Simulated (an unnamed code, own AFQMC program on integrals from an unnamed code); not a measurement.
# SiO (triplet): AFQMC on the coupled-cluster ladder at distance Si1–O2 = 4.673 Å, 6-31G, part 2 of 3

unnamed code, Gaussian basis, and an in-house AFQMC program on its integrals; all values are calculated; 6-31G, frozen cores. Earlier steps stand in the parts before.

## (13) CCSDTQ on UHF

Input file in.yaml:

```yaml
crystal:
  periodic: [false, false, false]
  atoms:
    - {symbol: Si, position_ang: [0.000000, 0.000000, 0.000000]}
    - {symbol: O, position_ang: [0.000000, 0.000000, 4.673000]}
basis:
  gaussian: {orbitals: 6-31G}
magnetization: {spin_polarized: true, initial_magnetization: 2}
correlation: {method: ccsdtq, electrons: outside_noble_gas}
```

On the command line:

```sh
> dft run in.yaml --threads 1 --pin off --events-out ev --progress --plain --max-ram 24576MiB --backend cuda --devices 0, --max-vram 18GiB
```

Log:

```text
Functional definition: HF
  name "HF"
  cite "Fock, Z. Phys. 61, 126 (1930) doi:10.1007/BF01340294"
  parent pbe
  exchange = exact_x
  correlation = 0
356 factors; integrals over basis functions are off by at most 3.0e-8 eV
mean field evaluation 1: about -9886.0475 eV, gradient 2.1e1 eV
mean field evaluation 2: about -9886.0506 eV, gradient 2.1e1 eV
mean field evaluation 4: about -9886.8930 eV, gradient 1.7e1 eV
mean field evaluation 8: about -9888.8429 eV, gradient 6.7e0 eV
mean field evaluation 16: about -9893.7549 eV, gradient 7.2e-2 eV
mean field evaluation 32: about -9893.7608 eV, gradient 1.1e-2 eV
mean field evaluation 64: about -9893.7711 eV, gradient 1.5e-9 eV
mean field evaluation 96: about -9893.7586 eV, gradient 1.8e-5 eV
mean field evaluation 128: about -9888.9968 eV, gradient 2.4e-1 eV
mean field evaluation 160: about -9893.7638 eV, gradient 1.0e-1 eV
mean field evaluation 192: about -9893.7532 eV, gradient 1.1e-2 eV
mean field evaluation 224: about -9893.7365 eV, gradient 1.3e0 eV
mean field evaluation 256: about -9893.7579 eV, gradient 1.9e-2 eV
mean field evaluation 288: about -9893.7554 eV, gradient 6.8e-2 eV
mean field evaluation 320: about -9893.7586 eV, gradient 1.2e-2 eV
mean field evaluation 352: about -9893.7540 eV, gradient 1.1e-1 eV
mean field evaluation 384: about -9893.7537 eV, gradient 5.0e-2 eV
mean field evaluation 416: about -9893.7644 eV, gradient 5.6e-1 eV
mean field evaluation 448: about -9893.7704 eV, gradient 1.4e-2 eV
mean field evaluation 480: about -9893.7518 eV, gradient 2.6e-1 eV
mean field evaluation 512: about -9893.7570 eV, gradient 3.2e-2 eV
mean field evaluation 544: about -9893.7570 eV, gradient 9.9e-6 eV
mean field evaluation 576: about -9893.7597 eV, gradient 2.6e-1 eV
mean field evaluation 608: about -9893.7521 eV, gradient 1.6e-3 eV
mean field evaluation 640: about -9893.7520 eV, gradient 1.1e-1 eV
mean field evaluation 672: about -9893.7570 eV, gradient 9.4e-4 eV
mean field evaluation 704: about -9893.6000 eV, gradient 4.1e0 eV
mean field evaluation 736: about -9893.7520 eV, gradient 8.9e-4 eV
mean field evaluation 768: about -9893.7540 eV, gradient 1.3e-1 eV
mean field evaluation 800: about -9893.1217 eV, gradient 2.5e-4 eV
mean field evaluation 832: about -9893.1324 eV, gradient 5.3e-4 eV
mean field evaluation 864: about -9892.6547 eV, gradient 1.3e0 eV
mean field evaluation 896: about -9890.9202 eV, gradient 1.5e-1 eV
mean field evaluation 928: about -9893.7711 eV, gradient 4.3e-2 eV
mean field evaluation 960: about -9893.7194 eV, gradient 2.0e0 eV
mean field evaluation 992: about -9893.7520 eV, gradient 1.1e-2 eV
mean field evaluation 1024: about -9893.7473 eV, gradient 6.0e-1 eV
mean field evaluation 1056: about -9893.7609 eV, gradient 1.7e-3 eV
mean field evaluation 1088: about -9893.0734 eV, gradient 2.9e0 eV
mean field evaluation 1120: about -9893.1040 eV, gradient 1.0e0 eV
mean field evaluation 1152: about -9893.7508 eV, gradient 4.8e-1 eV
mean field evaluation 1184: about -9893.7546 eV, gradient 2.2e-2 eV
mean field evaluation 1216: about -9893.7586 eV, gradient 3.2e-4 eV
mean field evaluation 1248: about -9893.7518 eV, gradient 1.6e-2 eV
mean field evaluation 1280: about -9893.7546 eV, gradient 3.2e-4 eV
mean field evaluation 1312: about -9893.1155 eV, gradient 3.7e-3 eV
mean field evaluation 1344: about -9892.6946 eV, gradient 2.8e-4 eV
mean field evaluation 1376: about -9892.6935 eV, gradient 1.9e-1 eV
mean field evaluation 1408: about -9888.0317 eV, gradient 2.1e0 eV
mean field evaluation 1440: about -9893.7508 eV, gradient 4.8e-1 eV
mean field evaluation 1472: about -9893.7535 eV, gradient 3.6e-3 eV
mean field evaluation 1504: about -9893.7711 eV, gradient 2.6e-4 eV
mean field evaluation 1536: about -9893.7518 eV, gradient 1.3e-2 eV
mean field evaluation 1568: about -9893.7521 eV, gradient 1.7e-2 eV
mean field evaluation 1600: about -9893.1155 eV, gradient 1.0e-3 eV
mean field evaluation 1632: about -9892.6509 eV, gradient 1.8e0 eV
mean field evaluation 1664: about -9892.6946 eV, gradient 4.5e-3 eV
mean field evaluation 1696: about -9888.1875 eV, gradient 2.9e0 eV
mean field evaluation 1728: about -9893.7499 eV, gradient 1.4e-1 eV
mean field evaluation 1760: about -9893.7586 eV, gradient 2.2e-4 eV
mean field evaluation 1792: about -9893.7217 eV, gradient 1.7e0 eV
mean field evaluation 1824: about -9893.7565 eV, gradient 4.0e-1 eV
mean field evaluation 1856: about -9893.7609 eV, gradient 1.4e-4 eV
mean field evaluation 1888: about -9893.7546 eV, gradient 9.1e-4 eV
mean field evaluation 1920: about -9893.1236 eV, gradient 1.8e-1 eV
mean field evaluation 1952: about -9892.6946 eV, gradient 2.0e-3 eV
mean field evaluation 1984: about -9892.6946 eV, gradient 1.3e-2 eV
mean field evaluation 2016: about -9890.9207 eV, gradient 2.0e-1 eV
mean field evaluation 2048: about -9893.7585 eV, gradient 2.8e-3 eV
mean field evaluation 2080: about -9893.7520 eV, gradient 7.2e-4 eV
mean field evaluation 2112: about -9893.7539 eV, gradient 4.1e-1 eV
mean field evaluation 2144: about -9893.7546 eV, gradient 8.0e-4 eV
mean field evaluation 2176: about -9893.7711 eV, gradient 1.8e-3 eV
mean field evaluation 2208: about -9893.1190 eV, gradient 6.7e-2 eV
mean field evaluation 2240: about -9892.6945 eV, gradient 2.9e-2 eV
mean field evaluation 2272: about -9892.6547 eV, gradient 1.3e0 eV
mean field evaluation 2304: about -9889.1608 eV, gradient 3.6e0 eV
mean field evaluation 2336: about -9893.7710 eV, gradient 1.1e-1 eV
mean field evaluation 2368: about -9893.7518 eV, gradient 2.2e-2 eV
mean field evaluation 2400: about -9893.7711 eV, gradient 1.1e-3 eV
mean field evaluation 2432: about -9893.7512 eV, gradient 3.6e-1 eV
mean field evaluation 2464: about -9893.7514 eV, gradient 4.4e-1 eV
mean field evaluation 2496: about -9893.1170 eV, gradient 6.7e-2 eV
mean field evaluation 2528: about -9893.1152 eV, gradient 5.2e-4 eV
mean field evaluation 2560: about -9892.6844 eV, gradient 2.0e-1 eV
mean field evaluation 2592: about -9888.5423 eV, gradient 2.3e0 eV
mean field evaluation 2624: about -9890.8934 eV, gradient 2.0e-1 eV
mean field evaluation 2656: about -9893.7196 eV, gradient 1.7e0 eV
mean field evaluation 2688: about -9893.7543 eV, gradient 9.9e-2 eV
mean field evaluation 2720: about -9893.7519 eV, gradient 2.1e-3 eV
mean field evaluation 2752: about -9893.7520 eV, gradient 6.8e-2 eV
mean field evaluation 2784: about -9893.7609 eV, gradient 8.7e-3 eV
mean field evaluation 2816: about -9893.1098 eV, gradient 3.6e-1 eV
mean field evaluation 2848: about -9892.6795 eV, gradient 2.8e-2 eV
mean field evaluation 2880: about -9892.6845 eV, gradient 1.9e-3 eV
mean field evaluation 2912: about -9890.9237 eV, gradient 6.4e-2 eV
mean field evaluation 2944: about -9893.7520 eV, gradient 9.8e-6 eV
mean field evaluation 2976: about -9890.9237 eV, gradient 5.0e-4 eV
mean field -9893.77111641 eV, -363.5893822892 hartree, gradient 6.8e-10 eV, S^2 3.003570; 53 other end points of the search recorded, 0 dependent functions left out
determinant -9893.77111641 eV, -363.5893822892 hartree, with singles and doubles -9896.45834715 eV, -363.6881361974 hartree
determinant -9893.76090388 eV, -363.5890069855 hartree, with singles and doubles -9896.47097369 eV, -363.6886002141 hartree
determinant -9893.75855035 eV, -363.5889204949 hartree, with singles and doubles -9896.46859389 eV, -363.6885127583 hartree
determinant -9893.75702748 eV, -363.5888645305 hartree, with singles and doubles -9896.45758008 eV, -363.6881080082 hartree
determinant -9893.75457776 eV, -363.5887745049 hartree, with singles and doubles -9896.45069462 eV, -363.6878549720 hartree
determinant -9893.75347061 eV, -363.5887338179 hartree, with singles and doubles -9896.46075373 eV, -363.6882246374 hartree
determinant -9893.75209462 eV, -363.5886832514 hartree, with singles and doubles -9896.45641364 eV, -363.6880651422 hartree
determinant -9893.75199403 eV, -363.5886795547 hartree, with singles and doubles -9896.45332855 eV, -363.6879517673 hartree
determinant -9893.75185049 eV, -363.5886742798 hartree, with singles and doubles -9896.45710435 eV, -363.6880905255 hartree
determinant -9893.13240898 eV, -363.5659102239 hartree, with singles and doubles -9896.17086929 eV, -363.6775715809 hartree
determinant -9893.12390282 eV, -363.5655976283 hartree, with singles and doubles -9896.18233071 eV, -363.6779927802 hartree
determinant -9893.12167273 eV, -363.5655156740 hartree, with singles and doubles -9896.17998010 eV, -363.6779063968 hartree
determinant -9893.11970198 eV, -363.5654432504 hartree, with singles and doubles -9896.21956901 eV, -363.6793612624 hartree
determinant -9893.11738743 eV, -363.5653581923 hartree, with singles and doubles -9896.22057223 eV, -363.6793981302 hartree
determinant -9893.11548174 eV, -363.5652881594 hartree, with singles and doubles -9896.20888500 eV, -363.6789686323 hartree
determinant -9893.11524660 eV, -363.5652795183 hartree, with singles and doubles -9896.21354064 eV, -363.6791397242 hartree
determinant -9893.11519676 eV, -363.5652776866 hartree, with singles and doubles -9896.19825518 eV, -363.6785779938 hartree
determinant -9893.11511695 eV, -363.5652747538 hartree, with singles and doubles -9896.19903405 eV, -363.6786066167 hartree
determinant -9892.70153431 eV, -363.5500758721 hartree, with singles and doubles -9895.40431667 eV, -363.6494012916 hartree
determinant -9892.69456096 eV, -363.5498196061 hartree, with singles and doubles -9895.40053736 eV, -363.6492624045 hartree
determinant -9892.68447902 eV, -363.5494491017 hartree, with singles and doubles -9895.38462964 eV, -363.6486778068 hartree
determinant -9892.67949985 eV, -363.5492661203 hartree, with singles and doubles -9895.37872597 eV, -363.6484608507 hartree
determinant -9891.81127037 eV, -363.5173592755 hartree, with singles and doubles -9893.51622643 eV, -363.5800152550 hartree
determinant -9890.92372048 eV, -363.4847424186 hartree, with singles and doubles -9894.05462150 eV, -363.5998009090 hartree
determinant -9890.92114627 eV, -363.4846478184 hartree, with singles and doubles -9893.99880252 eV, -363.5977495995 hartree
determinant -9890.90947736 eV, -363.4842189936 hartree, with singles and doubles -9894.04769047 eV, -363.5995461984 hartree
determinant -9890.90517242 eV, -363.4840607902 hartree, with singles and doubles -9894.04556608 eV, -363.5994681286 hartree
determinant -9890.89387784 eV, -363.4836457219 hartree, with singles and doubles -9894.03760642 eV, -363.5991756164 hartree
determinant -9888.99940154 eV, -363.4140250021 hartree, with singles and doubles -9894.18008019 eV, -363.6044114310 hartree
determinant -9893.77111641 eV, -363.5893822892 hartree, with singles and doubles -9896.43848831 eV, -363.6874063986 hartree
determinant -9893.76090388 eV, -363.5890069855 hartree, with singles and doubles -9896.42537117 eV, -363.6869243523 hartree
determinant -9893.75855035 eV, -363.5889204949 hartree, with singles and doubles -9896.42299240 eV, -363.6868369343 hartree
determinant -9893.75702748 eV, -363.5888645305 hartree, with singles and doubles -9896.42371681 eV, -363.6868635558 hartree
determinant -9893.75457776 eV, -363.5887745049 hartree, with singles and doubles -9896.42132357 eV, -363.6867756059 hartree
determinant -9893.75347061 eV, -363.5887338179 hartree, with singles and doubles -9896.41906436 eV, -363.6866925813 hartree
determinant -9893.75209462 eV, -363.5886832514 hartree, with singles and doubles -9896.41792880 eV, -363.6866508505 hartree
determinant -9893.75199403 eV, -363.5886795547 hartree, with singles and doubles -9896.41789021 eV, -363.6866494322 hartree
determinant -9893.75185049 eV, -363.5886742798 hartree, with singles and doubles -9896.41870120 eV, -363.6866792355 hartree
determinant -9893.13240898 eV, -363.5659102239 hartree, with singles and doubles -9896.20411535 eV, -363.6787933510 hartree
determinant -9893.12390282 eV, -363.5655976283 hartree, with singles and doubles -9896.19164704 eV, -363.6783351490 hartree
determinant -9893.12167273 eV, -363.5655156740 hartree, with singles and doubles -9896.18930755 eV, -363.6782491746 hartree
determinant -9893.11970198 eV, -363.5654432504 hartree, with singles and doubles -9896.18916470 eV, -363.6782439248 hartree
determinant -9893.11738743 eV, -363.5653581923 hartree, with singles and doubles -9896.18677067 eV, -363.6781559459 hartree
determinant -9893.11548174 eV, -363.5652881594 hartree, with singles and doubles -9896.18338792 eV, -363.6780316320 hartree
determinant -9893.11524660 eV, -363.5652795183 hartree, with singles and doubles -9896.18324577 eV, -363.6780264082 hartree
determinant -9893.11519676 eV, -363.5652776866 hartree, with singles and doubles -9896.18500842 eV, -363.6780911841 hartree
determinant -9893.11511695 eV, -363.5652747538 hartree, with singles and doubles -9896.18496327 eV, -363.6780895249 hartree
determinant -9892.66334470 eV, -363.5486724297 hartree, with singles and doubles -9895.36852572 eV, -363.6480859986 hartree
6 core orbitals not correlated: weight in the atoms' cores, before any rotation towards them, 1.000 or more for the frozen orbitals, at most 0.000 for the correlated occupied ones
[... 1 line left out ...]
second order -1.78409209 eV of doubles, -0.00000000 eV of singles
[... 326 lines left out ...]
the amplitudes didn't converge, or were refused; trying again from the screening CCSD amplitudes
[... 325 lines left out ...]
Error: not converged in 300 cycles: update norm 1.021e-2, energy change -9.581e-6 eV, smallest ratio of the change in the update to the step in singles and doubles: 1.7e-4
```

It took 3 min on 1 × NVIDIA H100 80GB HBM3 with 1 thread of AMD EPYC 7R13 (Zen 3), shared host; peak host memory 1.5 GiB.

The run did not converge; it gives no energy for the table.

## (14) Phaseless AFQMC, CISD trial on UHF

It reads the integrals that the CCSD(T) run on this determinant wrote.

On the command line:

```sh
> afqmc ham --method phaseless --trial cisd --walkers 4000 --populations 20 --least-time 60 --time-step 0.005 --steps-per-block 50 --equilibration-blocks 40 --max-blocks 4000 --target-error 0.00038 --factor-cut 1e-05 --start spin_pure --seed 2284 --release-times 0.24,0.51,0.99,1.62,2.4 --release-step 0.03 --release-every 3 --taylor-order 6
```

Log:

```text
orbitals 16  electrons 6 4  factors 65 of 215
reference energy -363.58938182 Eh
CCSD correlation -0.09802250 Eh in 19 cycles, weight of the determinant in the CISD state 0.5769
energy of the start -363.687248 Eh
 block  time / (1/Eh)  mean weight  energy / Eh
     1     0.250  1.0000  -363.686543
     2     0.500  1.0000  -363.686691
     3     0.750  1.0000  -363.686841
     4     1.000  1.0000  -363.686959
     5     1.250  1.0000  -363.687097
     6     1.500  0.9998  -363.687282
     7     1.750  1.0000  -363.687465
     8     2.000  1.0001  -363.687582
     9     2.250  0.9998  -363.687493
    10     2.500  1.0001  -363.687503
    11     2.750  0.9999  -363.687481
    13     3.250  0.9998  -363.687523
    15     3.750  0.9998  -363.687570
    17     4.250  1.0000  -363.688009
    19     4.750  1.0001  -363.688185
    21     5.250  0.9999  -363.687316
    23     5.750  0.9999  -363.688006
    25     6.250  0.9999  -363.688165
    27     6.750  1.0000  -363.688401
    29     7.250  1.0001  -363.688030
    31     7.750  0.9999  -363.688074
    33     8.250  1.0002  -363.688683
    35     8.750  1.0000  -363.688229
    37     9.250  1.0003  -363.688397
    39     9.750  1.0002  -363.688424
    41    10.250  1.0000  -363.688760
    43    10.750  0.9999  -363.689095
    45    11.250  1.0001  -363.688738
    47    11.750  1.0000  -363.689456
    49    12.250  1.0001  -363.686436
    51    12.750  1.0003  -363.688497
    53    13.250  1.0000  -363.689445
    55    13.750  1.0000  -363.688381
    57    14.250  1.0001  -363.688443
    59    14.750  1.0001  -363.689121
    61    15.250  1.0002  -363.689760
    63    15.750  1.0003  -363.689492
    65    16.250  0.9999  -363.688695
    67    16.750  1.0000  -363.689396
    69    17.250  1.0002  -363.688588
    71    17.750  1.0003  -363.688717
    73    18.250  0.9998  -363.689401
    75    18.750  1.0002  -363.689885
    77    19.250  1.0001  -363.689114
    79    19.750  1.0005  -363.688812
    81    20.250  0.9999  -363.688917
    83    20.750  0.9998  -363.690877
    85    21.250  0.9998  -363.689116
    87    21.750  1.0004  -363.690946
    89    22.250  0.9998  -363.689162
error from the spread of 20 populations
released: time / (1/Eh)  energy / Eh  error  mean overlap
  0.24  -363.688878  0.000156  1.0013
  0.51  -363.689190  0.000129  1.0006
  0.99  -363.689035  0.000196  1.0000
  1.62  -363.689449  0.000255  1.0024
  2.40  -363.647257  0.042188  0.9983
energy -363.689235 +/- 0.000169 Eh
```

Hardware: 1 × NVIDIA H100 80GB HBM3 with 2 threads of AMD EPYC 7R13 (Zen 3), shared host.

Energy -9896.4882 ± 0.0046 eV. Caveats: constraint bias not in the error; other roots.

## (15) Free-projection AFQMC, CID trial on UHF (settings varied)

It reads the integrals that the CCSD(T) run on this determinant wrote.

On the command line:

```sh
> afqmc ham --method free --trial cid --walkers 20 --time-step 0.08 --max-blocks 60 --target-error 0.00152 --factor-cut 0.001 --seed 8048 --times 0.0,0.4,0.8,1.6,2.4 --taylor-order 6
```

Log:

```text
orbitals 16  electrons 6 4  factors 55 of 215
reference energy -363.58938182 Eh
CCSD correlation -0.09802673 Eh in 19 cycles, weight of the determinant in the CISD state 0.5770
repeat  energy at the last time / Eh  error
    10  -363.695314  0.004150
    20  -363.695233  0.002402
    30  -363.693149  0.002240
    40  -363.692577  0.001851
    50  -363.692367  0.001710
    60  -363.692112  0.001484
time / (1/Eh)  energy / Eh  error  mean overlap
  0.00  -363.690363  0.001195  1.7526
  0.40  -363.691246  0.001166  1.7566
  0.80  -363.690490  0.001326  1.7464
  1.60  -363.690616  0.001314  1.7361
  2.40  -363.692112  0.001484  1.7160
energy -363.692112 +/- 0.001484 Eh
```

Energy -9896.5665 ± 0.0404 eV. Caveats: remainder of the start not in the error; start is not spin pure; other roots.

[end of part 2 of 3]
